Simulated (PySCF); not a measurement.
**C2H4O: core binding energies at several levels of theory**

Aim: compute the core binding energies of C2H4O (`CC=O`) at several levels, and see how far they spread and what each costs.

The runs use PySCF 2.14.0, with density-fitted response routines of our own; the level of theory stands in each step. All values are computed, except where a source is named. Atoms count from 0, in the outputs and in this text.

**The experiment to reproduce.**

Reference energies for non-relativistic core ionization potentials, arXiv:2604.05920 reports, for the gas: O1s binding energy of O2 538.5 eV; C1s binding energy of C1 294 eV; C1s binding energy of C0 291.6 eV.

How close the calculation comes is told below.

**1. Starting geometry**

7 atoms, charge 0, multiplicity 1; geometry from: GFN2-xTB. The atoms were then displaced at random by about 0.01 Å, so the start is not that level's minimum.

Bonds of the start (Å): C0–C1 1.47, C1–O2 1.19, C0–H3 1.07, C0–H4 1.12, C0–H5 1.08, C1–H6 1.11.

**2. Optimising the geometry at PBE0-D3(BJ)/def2-SVP**

The job: settings as JSON, then the geometry in Å.

```
{"job": {"xc": "PBE0", "basis": "def2-SVP", "d3": "d3bj", "grid": 1, "shake": 0.01, "kind": "geom"}, "charge": 0, "multiplicity": 1}
C     -0.622040    -0.016390    -0.062200
C      0.840870     0.015860     0.066170
O      1.540530     0.952550    -0.165010
H     -1.053260    -0.239150     0.891770
H     -1.010270     0.968690    -0.414190
H     -0.935890    -0.760310    -0.776840
H      1.274010    -0.950350     0.410370
```

Command:

```sh
OMP_NUM_THREADS=1 python probes_run.py task.json out
```

The driver reads the jobs from task.json and runs them one after another.

What it wrote:

```text
step   0  E = -153.53733143  max force = 0.032254
step   1  E = -153.53963539  max force = 0.003514
step   2  E = -153.53964238  max force = 0.002289
step   3  E = -153.53966962  max force = 0.001186
step   4  E = -153.53967095  max force = 0.000238
optimisation converged
```

Wall time 3.5 s (1 thread of Arm Neoverse V2, shared host); peak memory 0.29 GiB.

The steps of the relaxation:

| step | energy from step 0 (eV) | largest force component (eV/Å) |
| --- | --- | --- |
| 0 | 0.0000 | 1.6586 |
| 1 | -0.0627 | 0.1807 |
| 2 | -0.0629 | 0.1177 |
| 3 | -0.0636 | 0.0610 |
| 4 | -0.0637 | 0.0122 |

Close pairs (by a distance rule), those that changed most:

| bond | before (Å) | after (Å) | change (Å) |
| --- | --- | --- | --- |
| C0–H3 | 1.070 | 1.103 | +0.032 |
| C0–C1 | 1.469 | 1.498 | +0.029 |
| C0–H5 | 1.078 | 1.102 | +0.024 |
| C0–H4 | 1.116 | 1.098 | -0.018 |
| C1–H6 | 1.113 | 1.124 | +0.010 |
| C1–O2 | 1.192 | 1.201 | +0.009 |

The final coordinates are the input of the step that follows.

| at the end point | value |
| --- | --- |
| point group (found at 0.08 Å tolerance) | Cs |
| rotational constants (GHz, main isotopes) | 56.995, 10.199, 9.144 |
| dipole moment (D) | 2.66 |

**3. X-ray photoelectron lines: SCAN, X2C**

The job: settings as JSON, then the geometry in Å.

```
{"job": {"kind": "xps"}, "charge": 0, "multiplicity": 1}
C     -0.449910     0.086541     0.053637
C      1.043686     0.093706     0.168936
O      1.744791     1.040500    -0.064246
H     -0.895982    -0.171153     1.028592
H     -0.813082     1.067085    -0.279836
H     -0.765871    -0.697425    -0.654041
H      1.493446    -0.879614     0.504592
```

Level: delta-SCF UKS SCAN, pcX-2 on the ionised atom, pcseg-1 elsewhere, spin-free X2C.

What it wrote:

```text
ground state, core basis on atom 0 (C), 93 functions
  cycle   1  E = -153.72631570  |g| = 6.96e-01
  cycle   2  E = -153.20712354  |g| = 1.69e+00
  cycle   3  E = -153.81822617  |g| = 1.98e-01
  cycle   4  E = -153.82655698  |g| = 6.78e-02
  cycle   5  E = -153.82762842  |g| = 8.40e-03
  cycle   6  E = -153.82764032  |g| = 3.96e-03
  cycle   7  E = -153.82764470  |g| = 8.73e-04
  cycle   8  E = -153.82764528  |g| = 1.19e-04
  E(ground) = -153.83362592 Eh
hole in C 1s of atom 0
  cycle   1  E = -142.56902963  |g| = 1.50e+00
  cycle   2  E = -141.79059248  |g| = 1.91e+00
  cycle   3  E = -142.92136535  |g| = 6.95e-01
  cycle   4  E = -143.00376335  |g| = 5.33e-01
  cycle   5  E = -143.11654826  |g| = 5.01e-02
  cycle   6  E = -143.11734345  |g| = 1.27e-02
  cycle   7  E = -143.11741789  |g| = 5.74e-03
  cycle   8  E = -143.11743699  |g| = 1.39e-03
  cycle   9  E = -143.11743898  |g| = 6.54e-04
  cycle  10  E = -143.11743901  |g| = 1.47e-04
  E(ion) = -143.12225191 Eh   <S^2> = 0.7675   hole on atom = 1.000   binding energy = 291.471 eV
ground state, core basis on atom 1 (C), 93 functions
  cycle   1  E = -153.83350428  |g| = 5.77e-02
  cycle   2  E = -153.83349425  |g| = 1.71e-02
  cycle   3  E = -153.83349077  |g| = 1.76e-02
  cycle   4  E = -153.83356396  |g| = 5.02e-03
  cycle   5  E = -153.83356875  |g| = 6.96e-04
  cycle   6  E = -153.83356908  |g| = 2.54e-05
  E(ground) = -153.83939297 Eh
hole in C 1s of atom 1
  cycle   1  E = -142.49411570  |g| = 1.49e+00
  cycle   2  E = -141.57841774  |g| = 2.02e+00
  cycle   3  E = -142.83358104  |g| = 7.16e-01
  cycle   4  E = -142.93207834  |g| = 4.77e-01
  cycle   5  E = -143.02557917  |g| = 1.02e-01
  cycle   6  E = -143.03096066  |g| = 3.54e-02
  cycle   7  E = -143.03184949  |g| = 1.28e-02
  cycle   8  E = -143.03220160  |g| = 9.16e-03
  cycle   9  E = -143.03254278  |g| = 5.91e-03
  cycle  10  E = -143.03269269  |g| = 3.14e-03
  cycle  11  E = -143.03269667  |g| = 1.27e-03
  cycle  12  E = -143.03270318  |g| = 8.11e-04
  cycle  13  E = -143.03270597  |g| = 7.53e-04
  cycle  14  E = -143.03271145  |g| = 6.52e-04
  cycle  15  E = -143.03271926  |g| = 5.04e-04
  cycle  16  E = -143.03271884  |g| = 3.25e-04
  E(ion) = -143.03705755 Eh   <S^2> = 0.8627   hole on atom = 1.000   binding energy = 293.947 eV
ground state, core basis on atom 2 (O), 93 functions
  cycle   1  E = -153.85710194  |g| = 9.47e-02
  cycle   2  E = -153.85631570  |g| = 7.08e-02
  cycle   3  E = -153.85590854  |g| = 8.52e-02
  cycle   4  E = -153.85726265  |g| = 6.92e-03
  cycle   5  E = -153.85727568  |g| = 4.01e-04
  E(ground) = -153.86087806 Eh
hole in O 1s of atom 2
  cycle   1  E = -133.25331538  |g| = 2.21e+00
  cycle   2  E = -132.69102026  |g| = 2.24e+00
  cycle   3  E = -133.97773150  |g| = 4.82e-01
  cycle   4  E = -134.03087714  |g| = 2.60e-01
  cycle   5  E = -134.06952147  |g| = 5.94e-02
  cycle   6  E = -134.07093073  |g| = 2.39e-02
  cycle   7  E = -134.07117664  |g| = 4.12e-03
  cycle   8  E = -134.07118613  |g| = 1.50e-03
  cycle   9  E = -134.07118784  |g| = 4.30e-04
  E(ion) = -134.07621851 Eh   <S^2> = 0.7666   hole on atom = 1.000   binding energy = 538.368 eV
```

Wall time 5.3 s (1 thread of Arm Neoverse V2, shared host); peak memory 0.33 GiB.

Binding energies by hole, beside the orbital energy of the ground state; the difference holds orbital relaxation and, for a density functional, its self-interaction error:

| hole | stands for | environment | ΔSCF (eV) | −ε (eV) | ⟨S²⟩ | measured (eV) |
| --- | --- | --- | --- | --- | --- | --- |
| C1s on C0 | C0 | methyl carbon α to a carbonyl | 291.47 | 274.0 | 0.768 | 291.60 |
| C1s on C1 | C1 | aldehyde carbonyl carbon | 293.95 (doubtful) | 276.2 | 0.863 | 294.00 |
| O1s on O2 | O2 | aldehyde oxygen | 538.37 | 516.7 | 0.767 | 538.50 |

Measured: gas; Reference energies for non-relativistic core ionization potentials, arXiv:2604.05920.

Doubtful: the ion did not converge, its hole moved, or its ⟨S²⟩ is well above 0.75.

**4. X-ray photoelectron lines: r2SCAN, X2C**

Same as in step 3 but for these lines:

```diff
@@ -1,2 +1,2 @@
-{"job": {"kind": "xps"}, "charge": 0, "multiplicity": 1}
+{"job": {"kind": "xps", "xc": "r2SCAN"}, "charge": 0, "multiplicity": 1}
 C     -0.449910     0.086541     0.053637
```

Method: delta-SCF UKS r2SCAN, pcX-2 on the ionised atom, pcseg-1 elsewhere, spin-free X2C.

What it wrote:

```text
ground state, core basis on atom 0 (C), 93 functions
  cycle   1  E = -153.69871272  |g| = 7.32e-01
  cycle   2  E = -153.08833975  |g| = 1.83e+00
  cycle   3  E = -153.80033742  |g| = 1.93e-01
  cycle   4  E = -153.80837407  |g| = 7.56e-02
  cycle   5  E = -153.80967554  |g| = 9.90e-03
  cycle   6  E = -153.80969930  |g| = 2.88e-03
  cycle   7  E = -153.80970158  |g| = 6.32e-04
  cycle   8  E = -153.80970225  |g| = 1.09e-04
  E(ground) = -153.80929442 Eh
hole in C 1s of atom 0
  cycle   1  E = -142.55939669  |g| = 1.50e+00
  cycle   2  E = -141.75857712  |g| = 1.92e+00
  cycle   3  E = -142.89789653  |g| = 7.04e-01
  cycle   4  E = -142.98832936  |g| = 5.31e-01
  cycle   5  E = -143.09933722  |g| = 4.28e-02
  cycle   6  E = -143.10010154  |g| = 1.47e-02
  cycle   7  E = -143.10020213  |g| = 3.87e-03
  cycle   8  E = -143.10021160  |g| = 8.99e-04
  cycle   9  E = -143.10021177  |g| = 4.01e-04
  E(ion) = -143.09988039 Eh   <S^2> = 0.7646   hole on atom = 1.000   binding energy = 291.418 eV
ground state, core basis on atom 1 (C), 93 functions
  cycle   1  E = -153.81530551  |g| = 6.77e-02
  cycle   2  E = -153.81463416  |g| = 6.63e-02
  cycle   3  E = -153.81494922  |g| = 5.31e-02
  cycle   4  E = -153.81548019  |g| = 1.04e-02
  cycle   5  E = -153.81550609  |g| = 5.09e-04
  cycle   6  E = -153.81550716  |g| = 1.07e-04
  E(ground) = -153.81522916 Eh
hole in C 1s of atom 1
  cycle   1  E = -142.48546755  |g| = 1.49e+00
  cycle   2  E = -141.57079288  |g| = 2.01e+00
  cycle   3  E = -142.81757780  |g| = 7.09e-01
  cycle   4  E = -142.91377247  |g| = 4.78e-01
  cycle   5  E = -143.00769118  |g| = 1.04e-01
  cycle   6  E = -143.01354542  |g| = 2.94e-02
  cycle   7  E = -143.01408442  |g| = 9.00e-03
  cycle   8  E = -143.01421452  |g| = 4.85e-03
  cycle   9  E = -143.01431624  |g| = 2.49e-03
  cycle  10  E = -143.01434364  |g| = 5.05e-04
  cycle  11  E = -143.01434521  |g| = 1.20e-04
  E(ion) = -143.01398318 Eh   <S^2> = 0.8107   hole on atom = 1.000   binding energy = 293.917 eV
ground state, core basis on atom 2 (O), 93 functions
  cycle   1  E = -153.83724792  |g| = 1.09e-01
  cycle   2  E = -153.83430988  |g| = 1.34e-01
  cycle   3  E = -153.83657627  |g| = 7.84e-02
  cycle   4  E = -153.83773009  |g| = 3.51e-03
  cycle   5  E = -153.83773204  |g| = 5.17e-04
  cycle   6  E = -153.83773309  |g| = 1.09e-04
  E(ground) = -153.83805830 Eh
hole in O 1s of atom 2
  cycle   1  E = -133.24243484  |g| = 2.21e+00
  cycle   2  E = -132.62155922  |g| = 2.27e+00
  cycle   3  E = -133.96079976  |g| = 4.66e-01
  cycle   4  E = -134.01150020  |g| = 2.74e-01
  cycle   5  E = -134.05286524  |g| = 6.22e-02
  cycle   6  E = -134.05432653  |g| = 2.12e-02
  cycle   7  E = -134.05451614  |g| = 3.71e-03
  cycle   8  E = -134.05452345  |g| = 8.44e-04
  cycle   9  E = -134.05452407  |g| = 2.83e-04
  E(ion) = -134.05445665 Eh   <S^2> = 0.7629   hole on atom = 1.000   binding energy = 538.339 eV
```

Run time: 4.9 s. Hardware: 1 thread of Arm Neoverse V2, shared host; peak memory 0.33 GiB.

Binding energies by hole, beside the orbital energy of the ground state; the difference holds orbital relaxation and, for a density functional, its self-interaction error:

| hole | stands for | environment | ΔSCF (eV) | −ε (eV) | ⟨S²⟩ | measured (eV) |
| --- | --- | --- | --- | --- | --- | --- |
| C1s on C0 | C0 | methyl carbon α to a carbonyl | 291.42 | 273.6 | 0.765 | 291.60 |
| C1s on C1 | C1 | aldehyde carbonyl carbon | 293.92 | 275.7 | 0.811 | 294.00 |
| O1s on O2 | O2 | aldehyde oxygen | 538.34 | 516.1 | 0.763 | 538.50 |

Measured: gas; Reference energies for non-relativistic core ionization potentials, arXiv:2604.05920.

**5. Core holes by ΔSCF: B3LYP, X2C**

Same as in step 4 but for these lines:

```diff
@@ -1,2 +1,2 @@
-{"job": {"kind": "xps", "xc": "r2SCAN"}, "charge": 0, "multiplicity": 1}
+{"job": {"kind": "xps", "xc": "B3LYP"}, "charge": 0, "multiplicity": 1}
 C     -0.449910     0.086541     0.053637
```

Method: delta-SCF UKS B3LYP, pcX-2 on the ionised atom, pcseg-1 elsewhere, spin-free X2C.

What it wrote:

```text
ground state, core basis on atom 0 (C), 93 functions
  cycle   1  E = -153.78862236  |g| = 7.52e-01
  cycle   2  E = -153.31037761  |g| = 1.70e+00
  cycle   3  E = -153.90202688  |g| = 1.35e-01
  cycle   4  E = -153.90556738  |g| = 6.63e-02
  cycle   5  E = -153.90655212  |g| = 7.51e-03
  cycle   6  E = -153.90656435  |g| = 2.32e-03
  cycle   7  E = -153.90656606  |g| = 6.91e-04
  cycle   8  E = -153.90656509  |g| = 1.13e-04
  E(ground) = -153.90652005 Eh
hole in C 1s of atom 0
  cycle   1  E = -142.64989843  |g| = 1.51e+00
  cycle   2  E = -142.07809001  |g| = 1.79e+00
  cycle   3  E = -143.08022310  |g| = 5.34e-01
  cycle   4  E = -143.11678664  |g| = 4.41e-01
  cycle   5  E = -143.19030943  |g| = 2.90e-02
  cycle   6  E = -143.19065681  |g| = 8.90e-03
  cycle   7  E = -143.19069663  |g| = 2.10e-03
  cycle   8  E = -143.19069995  |g| = 5.97e-04
  cycle   9  E = -143.19070004  |g| = 2.10e-04
  E(ion) = -143.19063363 Eh   <S^2> = 0.7596   hole on atom = 1.000   binding energy = 291.594 eV
ground state, core basis on atom 1 (C), 93 functions
  cycle   1  E = -153.91197420  |g| = 4.74e-02
  cycle   2  E = -153.91168211  |g| = 4.69e-02
  cycle   3  E = -153.91194687  |g| = 2.84e-02
  cycle   4  E = -153.91209319  |g| = 4.91e-03
  cycle   5  E = -153.91209801  |g| = 3.12e-04
  E(ground) = -153.91209843 Eh
hole in C 1s of atom 1
  cycle   1  E = -142.57474400  |g| = 1.50e+00
  cycle   2  E = -141.82038683  |g| = 1.95e+00
  cycle   3  E = -142.94033982  |g| = 6.59e-01
  cycle   4  E = -143.04763641  |g| = 3.65e-01
  cycle   5  E = -143.10118022  |g| = 5.15e-02
  cycle   6  E = -143.10250909  |g| = 1.83e-02
  cycle   7  E = -143.10273324  |g| = 5.45e-03
  cycle   8  E = -143.10281018  |g| = 3.12e-03
  cycle   9  E = -143.10286963  |g| = 1.20e-03
  cycle  10  E = -143.10287583  |g| = 2.88e-04
  E(ion) = -143.10286974 Eh   <S^2> = 0.7840   hole on atom = 1.000   binding energy = 294.134 eV
ground state, core basis on atom 2 (O), 93 functions
  cycle   1  E = -153.93522574  |g| = 7.30e-02
  cycle   2  E = -153.93423797  |g| = 8.32e-02
  cycle   3  E = -153.93517811  |g| = 4.11e-02
  cycle   4  E = -153.93547684  |g| = 1.81e-03
  cycle   5  E = -153.93547795  |g| = 3.05e-04
  E(ground) = -153.93527088 Eh
hole in O 1s of atom 2
  cycle   1  E = -133.34227897  |g| = 2.23e+00
  cycle   2  E = -132.93390938  |g| = 2.19e+00
  cycle   3  E = -134.10760485  |g| = 3.67e-01
  cycle   4  E = -134.14192377  |g| = 1.58e-01
  cycle   5  E = -134.15438341  |g| = 3.18e-02
  cycle   6  E = -134.15476896  |g| = 8.58e-03
  cycle   7  E = -134.15479950  |g| = 2.26e-03
  cycle   8  E = -134.15480268  |g| = 4.92e-04
  E(ion) = -134.15463640 Eh   <S^2> = 0.7590   hole on atom = 1.000   binding energy = 538.258 eV
```

It took 4.4 s on 1 thread of Arm Neoverse V2, shared host; peak memory 0.35 GiB.

Binding energies by hole, beside the orbital energy of the ground state; the difference holds orbital relaxation and, for a density functional, its self-interaction error:

| hole | stands for | environment | ΔSCF (eV) | −ε (eV) | ⟨S²⟩ | measured (eV) |
| --- | --- | --- | --- | --- | --- | --- |
| C1s on C0 | C0 | methyl carbon α to a carbonyl | 291.59 | 277.4 | 0.760 | 291.60 |
| C1s on C1 | C1 | aldehyde carbonyl carbon | 294.13 | 279.6 | 0.784 | 294.00 |
| O1s on O2 | O2 | aldehyde oxygen | 538.26 | 521.0 | 0.759 | 538.50 |

Measured: gas; Reference energies for non-relativistic core ionization potentials, arXiv:2604.05920.

**6. X-ray photoelectron lines: PBE0, X2C**

Same as in step 5 but for these lines:

```diff
@@ -1,2 +1,2 @@
-{"job": {"kind": "xps", "xc": "B3LYP"}, "charge": 0, "multiplicity": 1}
+{"job": {"kind": "xps", "xc": "PBE0"}, "charge": 0, "multiplicity": 1}
 C     -0.449910     0.086541     0.053637
```

Level: delta-SCF UKS PBE0, pcX-2 on the ionised atom, pcseg-1 elsewhere, spin-free X2C.

What it wrote:

```text
ground state, core basis on atom 0 (C), 93 functions
  cycle   1  E = -153.61610881  |g| = 7.06e-01
  cycle   2  E = -153.26709837  |g| = 1.50e+00
  cycle   3  E = -153.71850643  |g| = 1.04e-01
  cycle   4  E = -153.72064287  |g| = 4.94e-02
  cycle   5  E = -153.72119008  |g| = 5.85e-03
  cycle   6  E = -153.72119681  |g| = 1.89e-03
  cycle   7  E = -153.72119779  |g| = 5.64e-04
  cycle   8  E = -153.72119693  |g| = 7.48e-05
  E(ground) = -153.72119107 Eh
hole in C 1s of atom 0
  cycle   1  E = -142.48707601  |g| = 1.51e+00
  cycle   2  E = -142.07586564  |g| = 1.65e+00
  cycle   3  E = -142.93569373  |g| = 4.85e-01
  cycle   4  E = -142.97167485  |g| = 3.82e-01
  cycle   5  E = -143.02664925  |g| = 2.48e-02
  cycle   6  E = -143.02691503  |g| = 7.19e-03
  cycle   7  E = -143.02694319  |g| = 1.94e-03
  cycle   8  E = -143.02694702  |g| = 6.53e-04
  cycle   9  E = -143.02694738  |g| = 1.98e-04
  E(ion) = -143.02691455 Eh   <S^2> = 0.7625   hole on atom = 1.000   binding energy = 291.006 eV
ground state, core basis on atom 1 (C), 93 functions
  cycle   1  E = -153.72687269  |g| = 6.17e-02
  cycle   2  E = -153.72672260  |g| = 3.71e-02
  cycle   3  E = -153.72672407  |g| = 3.73e-02
  cycle   4  E = -153.72697812  |g| = 5.29e-03
  cycle   5  E = -153.72698488  |g| = 2.47e-04
  E(ground) = -153.72701084 Eh
hole in C 1s of atom 1
  cycle   1  E = -142.41234882  |g| = 1.50e+00
  cycle   2  E = -141.80581426  |g| = 1.83e+00
  cycle   3  E = -142.79183931  |g| = 6.28e-01
  cycle   4  E = -142.89817820  |g| = 3.15e-01
  cycle   5  E = -142.93828893  |g| = 4.36e-02
  cycle   6  E = -142.93933732  |g| = 1.58e-02
  cycle   7  E = -142.93956942  |g| = 6.61e-03
  cycle   8  E = -142.93973021  |g| = 4.20e-03
  cycle   9  E = -142.93985859  |g| = 1.43e-03
  cycle  10  E = -142.93986654  |g| = 3.38e-04
  E(ion) = -142.93988054 Eh   <S^2> = 0.8059   hole on atom = 1.000   binding energy = 293.533 eV
ground state, core basis on atom 2 (O), 93 functions
  cycle   1  E = -153.74979508  |g| = 9.50e-02
  cycle   2  E = -153.74893403  |g| = 7.92e-02
  cycle   3  E = -153.74944819  |g| = 5.93e-02
  cycle   4  E = -153.75007245  |g| = 2.07e-03
  cycle   5  E = -153.75007366  |g| = 2.83e-04
  E(ground) = -153.74992633 Eh
hole in O 1s of atom 2
  cycle   1  E = -133.17446377  |g| = 2.22e+00
  cycle   2  E = -132.89905498  |g| = 2.08e+00
  cycle   3  E = -133.95015906  |g| = 3.40e-01
  cycle   4  E = -133.98130652  |g| = 1.28e-01
  cycle   5  E = -133.98926259  |g| = 2.48e-02
  cycle   6  E = -133.98950161  |g| = 6.50e-03
  cycle   7  E = -133.98952079  |g| = 2.21e-03
  cycle   8  E = -133.98952452  |g| = 5.71e-04
  cycle   9  E = -133.98952494  |g| = 1.67e-04
  E(ion) = -133.98941284 Eh   <S^2> = 0.7609   hole on atom = 1.000   binding energy = 537.711 eV
```

It took 4.2 s on 1 thread of Arm Neoverse V2, shared host; peak memory 0.35 GiB.

The holes in one table. −ε is the ground-state orbital energy:

| hole | stands for | environment | ΔSCF (eV) | −ε (eV) | ⟨S²⟩ | measured (eV) |
| --- | --- | --- | --- | --- | --- | --- |
| C1s on C0 | C0 | methyl carbon α to a carbonyl | 291.01 | 278.7 | 0.763 | 291.60 |
| C1s on C1 | C1 | aldehyde carbonyl carbon | 293.53 | 280.9 | 0.806 | 294.00 |
| O1s on O2 | O2 | aldehyde oxygen | 537.71 | 523.1 | 0.761 | 538.50 |

Measured: gas; Reference energies for non-relativistic core ionization potentials, arXiv:2604.05920.

**7. Core holes by ΔSCF: PBE, X2C**

Same as in step 6 but for these lines:

```diff
@@ -1,2 +1,2 @@
-{"job": {"kind": "xps", "xc": "PBE0"}, "charge": 0, "multiplicity": 1}
+{"job": {"kind": "xps", "xc": "PBE"}, "charge": 0, "multiplicity": 1}
 C     -0.449910     0.086541     0.053637
```

Level: delta-SCF UKS PBE, pcX-2 on the ionised atom, pcseg-1 elsewhere, spin-free X2C.

What it wrote:

```text
ground state, core basis on atom 0 (C), 93 functions
  cycle   1  E = -153.59068219  |g| = 7.72e-01
  cycle   2  E = -152.63324995  |g| = 2.19e+00
  cycle   3  E = -153.69972202  |g| = 2.56e-01
  cycle   4  E = -153.71242684  |g| = 1.29e-01
  cycle   5  E = -153.71614147  |g| = 1.49e-02
  cycle   6  E = -153.71620247  |g| = 3.18e-03
  cycle   7  E = -153.71620475  |g| = 9.35e-04
  cycle   8  E = -153.71620554  |g| = 2.39e-04
  E(ground) = -153.71619589 Eh
hole in C 1s of atom 0
  cycle   1  E = -142.49510616  |g| = 1.52e+00
  cycle   2  E = -141.30990085  |g| = 2.19e+00
  cycle   3  E = -142.76419567  |g| = 8.19e-01
  cycle   4  E = -142.86855334  |g| = 6.53e-01
  cycle   5  E = -143.03544620  |g| = 5.78e-02
  cycle   6  E = -143.03675647  |g| = 2.16e-02
  cycle   7  E = -143.03696014  |g| = 6.18e-03
  cycle   8  E = -143.03697829  |g| = 7.10e-04
  cycle   9  E = -143.03697821  |g| = 2.07e-04
  E(ion) = -143.03693592 Eh   <S^2> = 0.7603   hole on atom = 1.000   binding energy = 290.597 eV
ground state, core basis on atom 1 (C), 93 functions
  cycle   1  E = -153.72150075  |g| = 7.70e-02
  cycle   2  E = -153.72059368  |g| = 7.41e-02
  cycle   3  E = -153.72051306  |g| = 7.69e-02
  cycle   4  E = -153.72163838  |g| = 1.10e-02
  cycle   5  E = -153.72166700  |g| = 7.71e-04
  cycle   6  E = -153.72166771  |g| = 1.85e-04
  E(ground) = -153.72170013 Eh
hole in C 1s of atom 1
  cycle   1  E = -142.42537282  |g| = 1.51e+00
  cycle   2  E = -141.20405478  |g| = 2.22e+00
  cycle   3  E = -142.76089547  |g| = 7.10e-01
  cycle   4  E = -142.80654092  |g| = 5.85e-01
  cycle   5  E = -142.93861480  |g| = 1.68e-01
  cycle   6  E = -142.95363056  |g| = 3.74e-02
  cycle   7  E = -142.95435285  |g| = 9.00e-03
  cycle   8  E = -142.95440715  |g| = 1.82e-03
  cycle   9  E = -142.95441214  |g| = 8.89e-04
  cycle  10  E = -142.95441469  |g| = 1.60e-04
  E(ion) = -142.95443724 Eh   <S^2> = 0.7739   hole on atom = 1.000   binding energy = 292.992 eV
ground state, core basis on atom 2 (O), 93 functions
  cycle   1  E = -153.74474427  |g| = 1.19e-01
  cycle   2  E = -153.74115808  |g| = 1.46e-01
  cycle   3  E = -153.74301149  |g| = 1.08e-01
  cycle   4  E = -153.74517337  |g| = 3.85e-03
  cycle   5  E = -153.74517633  |g| = 9.99e-04
  cycle   6  E = -153.74517809  |g| = 2.05e-04
  E(ground) = -153.74496458 Eh
hole in O 1s of atom 2
  cycle   1  E = -133.17879478  |g| = 2.24e+00
  cycle   2  E = -132.21308579  |g| = 2.52e+00
  cycle   3  E = -133.85729237  |g| = 5.48e-01
  cycle   4  E = -133.90039713  |g| = 4.05e-01
  cycle   5  E = -133.98988312  |g| = 8.78e-02
  cycle   6  E = -133.99272093  |g| = 3.64e-02
  cycle   7  E = -133.99329631  |g| = 4.51e-03
  cycle   8  E = -133.99330506  |g| = 9.34e-04
  cycle   9  E = -133.99330558  |g| = 1.38e-04
  E(ion) = -133.99315306 Eh   <S^2> = 0.7587   hole on atom = 1.000   binding energy = 537.474 eV
```

Run time: 3 s. Hardware: 1 thread of Arm Neoverse V2, shared host; peak memory 0.35 GiB.

The holes in one table. −ε is the ground-state orbital energy:

| hole | stands for | environment | ΔSCF (eV) | −ε (eV) | ⟨S²⟩ | measured (eV) |
| --- | --- | --- | --- | --- | --- | --- |
| C1s on C0 | C0 | methyl carbon α to a carbonyl | 290.60 | 269.5 | 0.760 | 291.60 |
| C1s on C1 | C1 | aldehyde carbonyl carbon | 292.99 | 271.5 | 0.774 | 294.00 |
| O1s on O2 | O2 | aldehyde oxygen | 537.47 | 510.6 | 0.759 | 538.50 |

Measured: gas; Reference energies for non-relativistic core ionization potentials, arXiv:2604.05920.

[end of part 1 of 3]
